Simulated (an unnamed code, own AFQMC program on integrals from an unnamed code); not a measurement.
# SiH₂O (triplet): quantum Monte Carlo beside coupled cluster at angle O2–Si1–H3 = 116.3°, cc-pVDZ, part 2 of 2

unnamed code, Gaussian basis, and an in-house AFQMC program on its integrals; all values are calculated; cc-pVDZ, frozen cores.

## Step 9: CCSDT(Q) on UHF

Contents of in.yaml:

```yaml
crystal:
  periodic: [false, false, false]
  atoms:
    - {symbol: Si, position_ang: [0.025157, -0.096377, 0.597723]}
    - {symbol: O, position_ang: [-0.094714, 0.094069, -1.040960]}
    - {symbol: H, position_ang: [0.079727, 1.161161, 1.408550]}
    - {symbol: H, position_ang: [0.722716, 0.031127, -1.540129]}
basis:
  gaussian: {orbitals: cc-pVDZ}
magnetization: {spin_polarized: true, initial_magnetization: 2}
correlation: {method: ccsdt_q, electrons: outside_noble_gas}
```

Command:

```
> dft run in.yaml --threads 1 --pin off --events-out ev --progress --plain --max-ram 1382MiB
```

Output, cut to the lines that bear on the results:

```text
Functional definition: HF
  name "HF"
  cite "Fock, Z. Phys. 61, 126 (1930) doi:10.1007/BF01340294"
  parent pbe
[...]
760 factors; integrals over basis functions are off by at most 2.1e-7 eV
[...]
mean field -9929.63777294 eV, -364.9074576055 hartree, gradient 8.4e-6 eV, S^2 2.005400; 0 other end points of the search recorded, 0 dependent functions left out
6 core orbitals not correlated: weight in the atoms' cores, before any rotation towards them, 1.000 or more for the frozen orbitals, at most 0.000 for the correlated occupied ones
reference -9929.63777294 eV, -364.9074576055 hartree; 7, 5 occupied and 29, 31 virtual orbitals, 760 factors
second order -6.92460268 eV of doubles, -0.00000000 eV of singles
cycle   1  -7.16032323 eV  change   -2.4e-1 eV  update   8.0e-2
[...]
cycle  16  -7.63650522 eV  change   -8.0e-7 eV  update   1.5e-6
perturbative correction -0.01939184 eV, -0.0007126370 hartree
Total energy: -9937.29367000 eV, -365.1888066330 hartree
```

Run time: 29 s. Hardware: 1 thread of Arm Neoverse V2, shared host; peak memory 0.35 GiB.

From the report: ⟨S²⟩ of the determinant 2.005 (pure triplet: 2.00); correlation -7.6559 eV; T1 0.020; largest double amplitude 0.03.

## Step 10: Phaseless AFQMC, CISD trial on UHF

It reads the integrals that the CCSD(T) run on this determinant wrote.

Command:

```
> afqmc ham --method phaseless --trial cisd --walkers 60 --populations 1 --least-time 40 --time-step 0.005 --steps-per-block 50 --equilibration-blocks 28 --max-blocks 300 --target-error 0.00042 --factor-cut 1e-05 --start spin_pure --seed 4112 --release-times 0.24,0.51,0.99,1.62,2.4 --release-step 0.03 --release-every 4 --taylor-order 6
```

Output:

```text
orbitals 36  electrons 7 5  factors 271 of 399
reference energy -364.90745417 Eh
CCSD correlation -0.27376144 Eh in 12 cycles, weight of the determinant in the CISD state 0.8994
energy of the start -365.181062 Eh
 block  time / (1/Eh)  mean weight  energy / Eh
     1     0.250  1.0025  -365.179365
     2     0.500  1.0005  -365.181802
     3     0.750  0.9993  -365.180536
     4     1.000  1.0017  -365.183762
     5     1.250  1.0014  -365.180944
     6     1.500  0.9995  -365.184189
     7     1.750  1.0014  -365.188119
     8     2.000  1.0001  -365.195122
     9     2.250  0.9984  -365.190124
    10     2.500  1.0005  -365.185986
    17     4.250  0.9989  -365.187210
    25     6.250  0.9973  -365.183137
    33     8.250  0.9974  -365.181844
    41    10.250  0.9993  -365.187974
    49    12.250  0.9984  -365.183396
    57    14.250  1.0003  -365.195321
    65    16.250  0.9998  -365.188775
    73    18.250  1.0008  -365.188919
    81    20.250  0.9997  -365.184525
    89    22.250  1.0015  -365.188546
    97    24.250  0.9993  -365.182780
   105    26.250  1.0000  -365.184457
   113    28.250  1.0017  -365.182936
   121    30.250  0.9997  -365.185303
   129    32.250  0.9972  -365.180343
   137    34.250  1.0026  -365.184326
   145    36.250  0.9992  -365.194688
   153    38.250  1.0018  -365.185157
   161    40.250  1.0016  -365.199110
   169    42.250  0.9997  -365.186258
   177    44.250  0.9986  -365.187362
   185    46.250  0.9979  -365.190459
   193    48.250  1.0001  -365.191644
   201    50.250  0.9991  -365.186875
   209    52.250  1.0000  -365.185879
   217    54.250  1.0017  -365.189930
   225    56.250  0.9970  -365.192607
   233    58.250  0.9974  -365.196210
   241    60.250  1.0010  -365.195928
   249    62.250  1.0024  -365.194009
   257    64.250  1.0012  -365.191682
   265    66.250  0.9985  -365.199671
   273    68.250  1.0014  -365.193310
   281    70.250  1.0027  -365.187636
   289    72.250  1.0011  -365.184846
   297    74.250  0.9990  -365.189889
   305    76.250  1.0006  -365.188012
   313    78.250  1.0011  -365.185736
   321    80.250  1.0024  -365.187435
blocks merged  error / Eh  count
     1  0.000285  300
     2  0.000324  150
     4  0.000385  75
     8  0.000468  37
    16  0.000485  18
    32  0.000563  9
released: time / (1/Eh)  energy / Eh  error  mean overlap
  0.24  -365.188262  0.000673  1.0117
  0.51  -365.188549  0.000511  1.0096
  0.99  -365.188176  0.000424  1.0234
  1.62  -365.188226  0.000570  1.0496
  2.40  -365.189340  0.000958  1.0493
energy -365.188008 +/- 0.000485 Eh
```

Energy -9937.2720 ± 0.0132 eV. Caveats: constraint bias not in the error.

## Step 11: Phaseless AFQMC, single-determinant trial on UHF

It reads the integrals that the CCSD(T) run on this determinant wrote.

Command:

```
> afqmc ham --method phaseless --trial hf --walkers 120 --populations 1 --least-time 40 --time-step 0.005 --steps-per-block 20 --equilibration-blocks 112 --max-blocks 600 --target-error 0.00126 --factor-cut 1e-05 --start spin_pure --seed 2306 --taylor-order 6
```

Output:

```text
orbitals 36  electrons 7 5  factors 271 of 399
reference energy -364.90745417 Eh
CCSD correlation -0.27376144 Eh in 12 cycles, weight of the determinant in the CISD state 0.8994
energy of the start -364.907552 Eh
 block  time / (1/Eh)  mean weight  energy / Eh
     1     0.100  1.0024  -364.992310
     2     0.200  1.0032  -365.039388
     3     0.300  1.0040  -365.085952
     4     0.400  1.0022  -365.127063
     5     0.500  1.0031  -365.141417
     6     0.600  1.0000  -365.150237
     7     0.700  1.0014  -365.173556
     8     0.800  1.0008  -365.152264
     9     0.900  1.0010  -365.200029
    10     1.000  1.0015  -365.180282
    18     1.800  1.0015  -365.161865
    35     3.500  0.9980  -365.185923
    52     5.200  1.0014  -365.175411
    69     6.900  0.9996  -365.207424
    86     8.600  1.0006  -365.187692
   103    10.300  0.9986  -365.161429
   120    12.000  1.0019  -365.210627
   137    13.700  0.9997  -365.142167
   154    15.400  0.9996  -365.220721
   171    17.100  1.0013  -365.196654
   188    18.800  0.9984  -365.214455
   205    20.500  1.0025  -365.198487
   222    22.200  0.9989  -365.165894
   239    23.900  1.0004  -365.204604
   256    25.600  0.9983  -365.195225
   273    27.300  1.0000  -365.172693
   290    29.000  1.0001  -365.168640
   307    30.700  0.9962  -365.148357
   324    32.400  0.9994  -365.148724
   341    34.100  1.0008  -365.181174
   358    35.800  1.0019  -365.184609
   375    37.500  0.9991  -365.223556
   392    39.200  1.0011  -365.172664
   409    40.900  1.0005  -365.231280
   426    42.600  1.0002  -365.181943
   443    44.300  1.0015  -365.188846
   460    46.000  0.9984  -365.188773
   477    47.700  0.9969  -365.176661
   494    49.400  0.9994  -365.190118
   511    51.100  1.0016  -365.210031
   528    52.800  0.9970  -365.227989
   545    54.500  1.0008  -365.153574
   562    56.200  1.0023  -365.199431
   579    57.900  0.9996  -365.191862
   596    59.600  1.0012  -365.160511
   613    61.300  1.0002  -365.170317
   630    63.000  1.0012  -365.232864
   647    64.700  1.0030  -365.174323
   664    66.400  1.0012  -365.158077
   681    68.100  0.9972  -365.165334
   698    69.800  0.9989  -365.163787
blocks merged  error / Eh  count
     1  0.001066  600
     2  0.001411  300
     4  0.001765  150
     8  0.002152  75
    16  0.002396  37
    32  0.002369  18
    64  0.002344  9
energy -365.192043 +/- 0.002396 Eh
```

Energy -9937.3817 ± 0.0652 eV. Caveats: constraint bias not in the error; error above the target.

## Step 12: Free-projection AFQMC, CISD trial on UHF

It reads the integrals that the CCSD(T) run on this determinant wrote.

Command:

```
> afqmc ham --method free --trial cisd --walkers 60 --time-step 0.03 --max-blocks 80 --target-error 0.00042 --factor-cut 1e-05 --seed 9058 --times 0,0.21,0.42,0.81,1.2,1.8,2.4,3 --taylor-order 8
```

Output:

```text
orbitals 36  electrons 7 5  factors 271 of 399
reference energy -364.90745417 Eh
CCSD correlation -0.27376144 Eh in 12 cycles, weight of the determinant in the CISD state 0.8994
repeat  energy at the last time / Eh  error
    10  -365.188852  0.001429
    20  -365.188553  0.001317
    30  -365.189827  0.001295
    40  -365.189284  0.001072
    50  -365.189428  0.000904
    60  -365.189040  0.000776
    70  -365.188953  0.000731
    80  -365.188663  0.000702
time / (1/Eh)  energy / Eh  error  mean overlap
  0.00  -365.180996  0.000278  1.1104
  0.21  -365.185001  0.000261  1.1091
  0.42  -365.186489  0.000272  1.1140
  0.81  -365.187999  0.000326  1.1141
  1.20  -365.188554  0.000368  1.1236
  1.80  -365.188667  0.000455  1.1240
  2.40  -365.189401  0.000494  1.0902
  3.00  -365.188663  0.000702  1.1001
energy -365.188663 +/- 0.000702 Eh
```

Energy -9937.2897 ± 0.0191 eV. Caveats: remainder of the start not in the error; error above the target.

## Step 13: All levels side by side

On the UHF determinant, counted from CCSDT(Q) (a yardstick, not exact):

```
                                                             level  energy (eV)  from CCSDT(Q) (meV)  statistical error (meV)
                                                                HF   -9929.6377              +7656.0                                  
                                                               MP2   -9936.5623               +731.4                                  
                                                              CCSD   -9937.0871               +206.6                                  
                                                           CCSD(T)   -9937.2554                +38.3                                  
                                                          CCSDT(Q)   -9937.2937                  0.0                                  
               Phaseless AFQMC, CISD trial, step 0.005, 60 walkers   -9937.2720                +21.7                     13.2
Phaseless AFQMC, single-determinant trial, step 0.005, 120 walkers   -9937.3817                -88.1                     65.2
          Free-projection AFQMC, CISD trial, step 0.03, 60 walkers   -9937.2897                 +3.9                     19.1
```

The functionals' totals stand on their own zeros and serve differences with other points: PBE -9948.684 eV; r2SCAN -9953.337 eV; PBE0 -9949.470 eV; B3LYP -9955.447 eV; wB97M-V -9953.495 eV; B2PLYP -9949.702 eV.

## Step 14: What came out

What follows sums up all 2 parts.

| quantity | value |
| --- | --- |
| CCSD(T) on UHF from CCSDT(Q) | +38.3 meV |
| Phaseless AFQMC, CISD trial on UHF from CCSDT(Q) | +21.7 ± 13.2 meV |
| Phaseless AFQMC, single-determinant trial on UHF from CCSDT(Q) | -88.1 ± 65.2 meV |
| Free-projection AFQMC, CISD trial on UHF from CCSDT(Q) | +3.9 ± 19.1 meV |

In words: On UHF the phaseless walk with the CISD trial lies +21.7 meV from CCSDT(Q), within three error bars. Free projection has no constraint; at the last time it gives +3.9 ± 19.1 meV, and from a start that isn't spin pure other spins can mix in. Error bars are statistical and leave out the constraint, the time step and what remains of the start.
